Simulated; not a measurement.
# AlN (triplet): correlated methods under varied settings at distance Al1–N2 = 1.406 Å

Aim: run AlN (triplet) at one geometry under a spread of methods and options, and see what each costs and gives.

Program: an electronic-structure code, Gaussian basis. Level of theory: the settings change from run to run. These are calculated values, not measurements.

19 further runs of the same task are left out: 2 for a known fault of the program, 11 that didn't finish, 6 set aside as unsound or not needed.

## Step 1: The system

The geometry derives from a PBE0/def2-TZVP stationary point (not a proven minimum). One bond is set to the value named and the two fragments are kept rigid.

2 atoms, charge 0, spin multiplicity 3.

Atoms are counted from 1 here; the program's logs count them from 0.

Bond lengths: Al1–N2 1.406 Å.

## Step 2: CASCI(6,5)/6-31G

The input, in.yaml:

```yaml
crystal:
  periodic: [false, false, false]
  atoms:
    - {symbol: Al, position_ang: [0.000000, 0.000000, 0.000000]}
    - {symbol: N, position_ang: [0.000000, 0.000000, 1.406000]}
basis:
  gaussian: {orbitals: 6-31G}
magnetization: {spin_polarized: false, initial_magnetization: 2}
correlation: {active_space: {window: {electrons: 6, orbitals: 5}, fixed_orbitals: true}}
```

Command:

```bash
$ dft run in.yaml --threads 1 --pin off --events-out ev --progress --plain --max-ram 2393MiB
```

Log:

```text
Functional definition: HF
  name "HF"
  cite "Fock, Z. Phys. 61, 126 (1930) doi:10.1007/BF01340294"
  parent pbe
  exchange = exact_x
  correlation = 0
275 factors; integrals over basis functions are off by at most 1.0e-4 eV
mean field evaluation 1: about -8053.0606 eV, gradient 2.8e1 eV
mean field evaluation 2: about -8053.1004 eV, gradient 2.8e1 eV
mean field evaluation 4: about -8055.8512 eV, gradient 3.4e0 eV
mean field evaluation 8: about -8055.9180 eV, gradient 2.6e0 eV
mean field evaluation 16: about -8056.5665 eV, gradient 2.0e-3 eV
mean field evaluation 32: about -8050.8605 eV, gradient 1.9e-4 eV
mean field evaluation 64: about -8055.9195 eV, gradient 9.9e-1 eV
mean field evaluation 96: about -8056.5444 eV, gradient 8.1e-1 eV
mean field evaluation 128: about -8056.4272 eV, gradient 2.0e0 eV
mean field evaluation 160: about -8056.5657 eV, gradient 3.1e-1 eV
mean field -8056.56646723 eV, -296.0733567338 hartree, gradient 1.7e-6 eV, S^2 2.000000; 13 other end points of the search recorded, 0 dependent functions left out
reference -8056.56646723 eV, -296.0733567338 hartree; 11, 9 occupied and 11, 13 virtual orbitals, 275 factors
state -8056.75294344 eV, -296.0802096080 hartree
Total energy: -8056.75294344 eV, -296.0802096080 hartree
```

Run time: 0.36 s. Hardware: 1 thread of Arm Neoverse V1, shared host.

From the report: 24 determinants; active occupations 2.00, 1.97, 1.01, 1.00, 0.03.

## Step 3: NEVPT4(SD)(4,4)/6-31G

Changes to in.yaml since step 2:

```diff
@@ -8,2 +8,2 @@
 magnetization: {spin_polarized: false, initial_magnetization: 2}
-correlation: {active_space: {window: {electrons: 6, orbitals: 5}, fixed_orbitals: true}}
+correlation: {method: fic_nevpt4_sd, electrons: outside_noble_gas, active_space: {window: {electrons: 4, orbitals: 4}, states: [{multiplicity: 3, weights: [0.5, 0.5]}, {multiplicity: 5, weights: [1]}]}}
```

The command is unchanged.

Log, shortened:

```text
Functional definition: HF
  name "HF"
  cite "Fock, Z. Phys. 61, 126 (1930) doi:10.1007/BF01340294"
  parent pbe
[...]
456 factors; integrals over basis functions are off by at most 1.6e-7 eV
[...]
mean field -8056.56649647 eV, -296.0733578085 hartree, gradient 1.9e-6 eV, S^2 2.000000; 13 other end points of the search recorded, 0 dependent functions left out
reference -8056.56649647 eV, -296.0733578085 hartree; 11, 9 occupied and 11, 13 virtual orbitals, 456 factors
state -8056.87148491 eV, -296.0845659267 hartree
state -8056.45874282 eV, -296.0693979348 hartree
state -8056.87148491 eV, -296.0845659267 hartree; corrected -8059.54238698 eV, -296.1827197673 hartree
state -8056.45874282 eV, -296.0693979348 hartree; corrected -8059.43615590 eV, -296.1788158474 hartree
state -8053.84124381 eV, -295.9732066205 hartree
state -8053.84124381 eV, -295.9732066205 hartree; corrected -8055.86615132 eV, -296.0476205987 hartree
Total energy: -8057.67771138 eV, -296.1141942030 hartree
```

Wall time 1.2 s (1 thread of Arm Neoverse V1, shared host).

From the report: 16 determinants; active occupations (of the averaged states) 1.24, 1.19, 1.00, 0.58.

## Step 4: HF/6-31G

The input, in.yaml:

```yaml
crystal:
  periodic: [false, false, false]
  atoms:
    - {symbol: Al, position_ang: [0.000000, 0.000000, 0.000000]}
    - {symbol: N, position_ang: [0.000000, 0.000000, 1.406000]}
basis:
  gaussian: {orbitals: 6-31G}
magnetization: {spin_polarized: true, initial_magnetization: 2}
hamiltonian: {xc: hf}
accuracy: high
output: {forces: true, orbitals: {seedname: orbitals}}
```

Launched as before.

Log, shortened:

```text
Functional definition: HF
  name "HF"
  cite "Fock, Z. Phys. 61, 126 (1930) doi:10.1007/BF01340294"
  parent pbe
[...]
477 factors; integrals over basis functions are off by at most 3.6e-9 eV
[...]
mean field -8056.69180529 eV, -296.0779628225 hartree, gradient 9.4e-8 eV, S^2 2.084219; 9 other end points of the search recorded, 0 dependent functions left out
[...]
reference -8056.69180529 eV, -296.0779628225 hartree; 11, 9 occupied and 11, 13 virtual orbitals, 477 factors
Total energy: -8056.69180529 eV, -296.0779628225 hartree
Atom 0 at     0.000000     0.000000     0.000000 Å, force     0.000000     0.000000   -25.034503 eV/Å
Atom 1 at     0.000000     0.000000     1.406000 Å, force    -0.000000    -0.000000    25.034503 eV/Å
Dipole moment:    -0.000000     0.042852     0.052945 e Å
```

Wall time 0.75 s (1 thread of Arm Neoverse V1, shared host).

From the report: ⟨S²⟩ of the determinant 2.084 (pure triplet: 2.00).

## Step 5: CISDT/6-31G

The input, in.yaml:

```yaml
crystal:
  periodic: [false, false, false]
  atoms:
    - {symbol: Al, position_ang: [0.000000, 0.000000, 0.000000]}
    - {symbol: N, position_ang: [0.000000, 0.000000, 1.406000]}
basis:
  gaussian: {orbitals: 6-31G}
magnetization: {spin_polarized: false, initial_magnetization: 2}
correlation: {active_space: {ras: {orbitals: [3, 2, 11], electrons: 8, max_holes: 3, max_particles: 3}, fixed_orbitals: true}}
accuracy: high
```

Launched as before.

Log, shortened:

```text
Functional definition: HF
  name "HF"
  cite "Fock, Z. Phys. 61, 126 (1930) doi:10.1007/BF01340294"
  parent pbe
[...]
477 factors; integrals over basis functions are off by at most 3.6e-9 eV
[...]
mean field -8056.56649651 eV, -296.0733578099 hartree, gradient 2.5e-8 eV, S^2 2.000000; 13 other end points of the search recorded, 0 dependent functions left out
reference -8056.56649651 eV, -296.0733578099 hartree; 11, 9 occupied and 11, 13 virtual orbitals, 477 factors
state -8059.83747604 eV, -296.1935640905 hartree
Total energy: -8059.83747604 eV, -296.1935640905 hartree
```

It took 1.4 s on 1 thread of Arm Neoverse V1, shared host.

From the report: 28,056 determinants.

## Step 6: CCSD/STO-3G

The input, in.yaml:

```yaml
crystal:
  periodic: [false, false, false]
  atoms:
    - {symbol: Al, position_ang: [0.000000, 0.000000, 0.000000]}
    - {symbol: N, position_ang: [0.000000, 0.000000, 1.406000]}
basis:
  gaussian: {orbitals: STO-3G}
magnetization: {spin_polarized: true, initial_magnetization: 2}
hamiltonian: {xc: {name: PBE}}
correlation: {method: ccsd, electrons: valence, diis_vectors: 4}
accuracy: high
scf: {lower_state_search: off}
```

The command is unchanged.

Log, shortened:

```text
Functional definition: PBE
  name "PBE"
  cite "Perdew, Burke & Ernzerhof, Phys. Rev. Lett. 77, 3865 (1996) doi:10.1103/PhysRevLett.77.3865"
  parent pbe
[...]
227 factors; integrals over basis functions are off by at most 1.1e-8 eV
[...]
mean field -7973.82299064 eV, -293.0325900546 hartree, gradient 1.3e-8 eV, S^2 2.002405; 0 other end points of the search recorded, 0 dependent functions left out
6 core orbitals not correlated: weight in the atoms' cores, before any rotation towards them, 0.999 or more for the frozen orbitals, at most 0.001 for the correlated occupied ones
reference -7959.06683241 eV, -292.4903112418 hartree; 5, 3 occupied and 3, 5 virtual orbitals, 227 factors
second order -1.98037489 eV of doubles, -0.22522783 eV of singles
cycle   1  -2.14095976 eV  change   -1.5e-1 eV  update   8.4e-2
[...]
cycle  26  -2.41598558 eV  change  -1.3e-10 eV  update  6.9e-10
WARN: these amplitudes may be one of several solutions (largest doubles amplitude 0.11, level shift 2.07 eV)
Total energy: -7961.48281799 eV, -292.5790970744 hartree
Checks for a lower state left out: stability, starts, cluster_reference, orbital_swaps, neighbouring_geometries, increment
```

Wall time 0.81 s (1 thread of Arm Neoverse V1, shared host).

From the report: ⟨S²⟩ of the determinant 2.002 (pure triplet: 2.00); correlation -2.4160 eV; T1 0.029; largest double amplitude 0.11. The orbitals are Kohn-Sham ones, so correlation energy and T1 don't compare with those on Hartree-Fock orbitals. The report flags that the cluster equations may have other roots.

## Step 7: CCSD on ROHF/cc-pVTZ

The input, in.yaml:

```yaml
crystal:
  periodic: [false, false, false]
  atoms:
    - {symbol: Al, position_ang: [0.000000, 0.000000, 0.000000]}
    - {symbol: N, position_ang: [0.000000, 0.000000, 1.406000]}
basis:
  gaussian: {orbitals: cc-pVTZ}
magnetization: {spin_polarized: false, initial_magnetization: 2}
correlation: {method: ccsd, electrons: valence, diis_vectors: 12}
```

Same command.

Log, shortened:

```text
Functional definition: HF
  name "HF"
  cite "Fock, Z. Phys. 61, 126 (1930) doi:10.1007/BF01340294"
  parent pbe
[...]
400 factors; integrals over basis functions are off by at most 1.2e-3 eV
[...]
mean field -8059.09015531 eV, -296.1661005602 hartree, gradient 2.7e-6 eV, S^2 2.000000; 16 other end points of the search recorded, 0 dependent functions left out
[...]
determinant -8059.09015531 eV, -296.1661005602 hartree, with singles and doubles -8065.32602454 eV, -296.3952645276 hartree
determinant -8058.79894578 eV, -296.1553988072 hartree, with singles and doubles -8064.97140221 eV, -296.3822323973 hartree
determinant -8058.33801355 eV, -296.1384598604 hartree, with singles and doubles -8064.01347485 eV, -296.3470292163 hartree
determinant -8054.29730405 eV, -295.9899665250 hartree, with singles and doubles -8061.35125265 eV, -296.2491943547 hartree
determinant -8053.96677350 eV, -295.9778197514 hartree, with singles and doubles -8061.07014420 eV, -296.2388638098 hartree
determinant -8059.09015531 eV, -296.1661005602 hartree, with singles and doubles -8065.32210441 eV, -296.3951204654 hartree
determinant -8058.79894578 eV, -296.1553988072 hartree, with singles and doubles -8064.94301104 eV, -296.3811890411 hartree
6 core orbitals not correlated: weight in the atoms' cores, before any rotation towards them, 0.999 or more for the frozen orbitals, at most 0.001 for the correlated occupied ones
reference -8059.09015531 eV, -296.1661005602 hartree; 5, 3 occupied and 53, 55 virtual orbitals, 400 factors
second order -5.10542465 eV of doubles, -0.12981097 eV of singles
cycle   1  -6.23194889 eV  change    2.1e-7 eV  update   1.9e-6
Total energy: -8065.32210420 eV, -296.3951204576 hartree
```

Wall time 16 s (1 thread of Arm Neoverse V1, shared host).

From the report: correlation -6.2319 eV; T1 0.104; largest double amplitude 0.08.

## Step 8: The runs in one table

Where basis and cores are those of an earlier FCI/6-31G run (-8059.9586 eV), and the state is the same kind, the miss against it is given. † marks a result that the program doubts.

| level | correlated | functions | energy (eV) | from FCI (meV) | time |
| --- | --- | --- | --- | --- | --- |
| CASCI(6,5)/6-31G |  | 22 | -8056.7529 | 3205.6 | 0.36 s |
| NEVPT4(SD)(4,4)/6-31G (mean of several states) | outside noble gas | 22 | -8057.6777 |  | 1.2 s |
| HF/6-31G |  | 22 | -8056.6918 | 3266.8 | 0.75 s |
| CISDT/6-31G | outside noble gas | 22 | -8059.8375 | 121.1 | 1.4 s |
| CCSD/STO-3G (on PBE orbitals) † | valence | 14 | -7961.4828 |  | 0.81 s |
| CCSD on ROHF/cc-pVTZ | valence | 64 | -8065.3221 |  | 16 s |

## Step 9: What came out

```
quantity                       value
    runs                           6
quickest    CASCI(6,5)/6-31G, 0.36 s
 slowest  CCSD on ROHF/cc-pVTZ, 16 s
```

What this shows: Total energies in different bases, with other cores or another treatment of relativity can't be set against each other. CCSD on ROHF/cc-pVTZ took 43 times as long as CASCI(6,5)/6-31G; the jobs differ in more than the method. Hartree-Fock, CASSCF and CASCI lack dynamic correlation by design.
